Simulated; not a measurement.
# Index contrast for mirrors and waveguides

Quarter-wave mirrors, gratings and waveguides shrink as index contrast grows, but a high index comes with a small gap. α-quartz SiO2 serves as the reference. Wavelength 1064 nm (photon energy 1.17 eV). Each row is paired with the reference in a quarter-wave stack; only crystals with a gap above the photon energy were drawn.

Methods, by column: ε∞: r²SCAN, linear response, mean over directions (which differ by under 30 %); gap: HSE06, on its own or a semilocal cell. Cells of the HSE06 gaps: its own cell for CdSe, ZnS; the r²SCAN cell for α-quartz SiO2, Mg2ZnO3 (P-3m1, hP6).

Runs started from generated or typed cells of the structure named: CdSe; ZnS. No claim is made that these are known or stable phases: Mg2ZnO3 (P-3m1, hP6). Spin–orbit coupling is left out unless named; in separate runs it moves the gap by CdSe −0.12 eV (r²SCAN).

The figures follow from the printed values by these rules: n = √ε∞; layer = λ/4n; stop band = (4/π) arcsin(|n − n_ref|/(n + n_ref)), arcsin in radians; Moss product n⁴E_g.

CdSe (wurtzite) has ε∞ 6.41, gap 1.53 eV, measured gap 1.73 eV. That gives n = √6.41 = 2.532; quarter wave: 1064/(4 × 2.532) = 105 nm; stop-band width: 127.3 × arcsin(|2.532 − 1.543|/(2.532 + 1.543)) = 31.2 % of the centre frequency; Moss product: 2.532⁴ × 1.53 = 63 eV.

α-quartz SiO2, the reference, has ε∞ 2.38, gap 7.78 eV. That gives n = √2.38 = 1.543; quarter wave: 1064/(4 × 1.543) = 172 nm; stop-band width: 127.3 × arcsin(|1.543 − 1.543|/(1.543 + 1.543)) = 0.0 % of the centre frequency; Moss product: 1.543⁴ × 7.78 = 44 eV.

ZnS (wurtzite) has ε∞ 5.38, gap 3.35 eV, measured gap 3.91 eV. That gives n = √5.38 = 2.319; quarter wave: 1064/(4 × 2.319) = 115 nm; stop-band width: 127.3 × arcsin(|2.319 − 1.543|/(2.319 + 1.543)) = 25.8 % of the centre frequency; Moss product: 2.319⁴ × 3.35 = 97 eV.

Mg2ZnO3 (P-3m1, hP6) has ε∞ 3.46, gap 4.97 eV. By the same steps, n 1.860, quarter wave 143 nm, stop-band width 11.9 % of the centre frequency, Moss product 59 eV.

In order of stop-band width, highest first: CdSe (31.2 ± 1.6), ZnS (25.8 ± 1.6), Mg2ZnO3 (P-3m1, hP6) (11.9 ± 1.6). The ± follows from allowances picked for this note (ε∞ 5 %, 0.25 % of the centre frequency on the figure itself), carried to first order and added in quadrature, each row's own inputs moving alone; ≈ joins neighbours closer than their two ± added in quadrature.

By the computed gaps, two-photon absorption (gap under 2.33 eV) is open in CdSe. The Moss product runs from 44 to 97 eV, so it is a rough rule; rows at the high end give the most index for their gap.

Gap, computed minus measured: CdSe −0.20 eV, ZnS −0.56 eV.

Decision: CdSe comes first by stop-band width. This holds for the figure and assumptions above, and the caveats below decide whether it survives in a device.

ε∞ is the long-wavelength electronic value; dispersion raises indices towards the gap. HSE06 gaps come from coarse meshes and special points. Where several phases of a formula are at hand, those over 0.1 eV/atom above the lowest were not drawn (by r²SCAN where it compared them, else by the largest value; a layered or molecular lowest phase counts only with a dispersion term); other phases could lie lower still. Crystals of Pb, Bi, Tl or Hg, those whose gap spin–orbit coupling moves by over 0.3 eV, and those of Te, I or Sb with no such test at hand were not drawn. Values belong to the structures named, which need not be the stable ones; other polymorphs differ. Rows were sampled with a lean to familiar crystals, related or not, whatever their agreement with measurement; tables with many equal figures were not kept. Limits of the draw: gap 0.2 eV or more above the photon energy; for ε, a gap over 0.5 eV at its level, values under 300, no layered crystals; no unfamiliar magnets, and cubic perovskites only if shown or known to be stable. As a rule kept out of such tables: 4f compounds, open-shell compounds run without a Hubbard term, cells found unstable in the tests at hand, cells close to a higher symmetry, and runs set to a pressure or over 12 % in volume from the crystal's fullest run.

A measured value of the kinds listed is shown where the reference table holds a checked lead value of that kind for the structure, not marked there as doubtful, approximate or recalled, whatever its agreement with ours; values from the Materials Project, the COD, web pages and sources after 2024 are not used, and direct gaps only where our runs find the gap direct. Measured values: CdSe gap (temperature not stated), as given in arXiv:2211.14644. ZnS gap (temperature not stated), as given in Aras et al. 2014, arXiv:1312.4272. Differences from them hold thermal and zero-point effects unless the basis says static lattice.
